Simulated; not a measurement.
CeO₂, first-principles data

CeO2:
Space group Fm-3m (No. 225); a = 5.438 Å, b = 5.438 Å, c = 5.438 Å, α = 90.00°, β = 90.00°, γ = 90.00°

```csv
atom,site,symmetry,x,y,z
Ce,4a,m-3m,0.0000,0.0000,0.0000
O,8c,-43m,0.2500,0.2500,0.2500
```
(The calculation used a cell of 3 atoms; values per cell refer to that cell.)

Space group Fm-3m (No. 225), fluorite; conventional cell a = b = c = 5.438 Å, α = β = γ = 90.00°.

Method: r²SCAN in a plane-wave PAW code. Geometry: relaxed at this level of theory. Other levels are named where they apply.

### Cell and energy

```json
{
  "volume_per_atom": "13.40 Å³",
  "density": "7.11 g/cm³",
  "Formation energy from the elements (no fitted shifts)": "-3.68 eV/atom"
}
```

### Electronic structure

```json
{
 "band_gap": "2.16 eV (indirect)",
 "valence_band_maximum": "on the K–Γ line, 29 % of the way from K",
 "conduction_band_minimum": "at L (4 equivalent valleys)",
 "smallest_direct_gap_on_the_standard_path": "2.26 eV",
 "electron_effective_mass": "1.4, 11, 11 mₑ (principal values)",
 "Electron effective mass with spin–orbit coupling": "1.7, 11, 11 mₑ (principal values)",
 "hole_effective_mass": "1.1, 1.4, 2.1 mₑ (principal values)",
 "Hole effective mass with spin–orbit coupling": "1.1, 1.4, 2.1 mₑ (principal values)",
 "Gap with spin–orbit coupling": "2.09 eV"
}
```

### Mechanics

```json
{
  "Bulk modulus (Birch–Murnaghan fit)": "190 GPa",
  "Pressure derivative B′": "4.4",
  "Elastic constants (relaxed ions, GPa)": "C11 = 362, C12 = 105, C44 = 54.6",
  "mechanical_stability": "stable (all eigenvalues of C positive)",
  "hill_bulk_and_shear_moduli": "191 and 77.5 GPa",
  "Young's modulus": "205 GPa",
  "Poisson's ratio": "0.32",
  "debye_temperature_from_the_elastic_constants": "463 K"
}
```

### Dielectric response

```json
{
 "Electronic dielectric constant ε∞ (DFPT)": "7.03",
 "Static dielectric constant ε0 (ions relaxed, cell fixed)": "28.5",
 "Born charges (a third of the trace)": "Ce +5.73, O -2.87 e"
}
```

### Phonons

```json
{
  "Highest zone-centre frequency (without LO–TO term)": "434 cm⁻¹",
  "zone_centre_stability": "no imaginary mode at Γ",
  "dynamical_stability_on_the_path": "stable (no imaginary branch)",
  "zero_point_energy": "55.1 meV/atom",
  "Vibrational entropy at 300 K": "21.9 J/(K·mol of atoms)"
}
```

### Charges

```json
{
  "bader_charges": "Ce +2.39, O -1.20 e"
}
```

Measured values beside these (the calculation is for a static lattice, so differences also hold thermal and zero-point effects unless the basis says static lattice):

```tsv
quantity	measured	r²SCAN	basis and source
a (Å)	5.391	5.438	0 K or low temperature; 0 K; extrapolated to 0 K; as given in arXiv:2411.06536
B₀ (GPa)	220	190	room temperature; as given in High Pressure Brillouin Spectroscopy and X-ray Diffraction of Cerium Dioxide, PMC8269805
ε∞	5.31	7.03	temperature not stated; as given in Toward a consistent prediction of defect chemistry in CeO2 (PMC9835833)
C11 (GPa)	403	362	temperature not stated; as given in Atomistic and experimental study on thermal conductivity of bulk and porous cerium dioxide (PMC6474893)
C12 (GPa)	105	105	temperature not stated; as given in Atomistic and experimental study on thermal conductivity of bulk and porous cerium dioxide (PMC6474893)
C44 (GPa)	60.0	54.6	temperature not stated; as given in Atomistic and experimental study on thermal conductivity of bulk and porous cerium dioxide (PMC6474893)
ΔH_f (eV/atom)	-3.76	-3.68	room temperature; 298 K; as given in CRC Handbook of Chemistry and Physics, Standard Thermodynamic Properties of Chemical Substances
```

Symmetry was held in the r²SCAN relaxation. No spin polarisation was allowed. The 4f shell is in the valence. No Hubbard U is applied. The references are the lowest solids computed at this level, not always the standard phases (solids in place of the gases). Spin–orbit coupling is left out wherever it is not named.

Potentials: the earlier of the program's two PAW sets. The files were generated under PBE; for other functionals the program regenerates the frozen cores, and for LDA and PBEsol the local potential too.
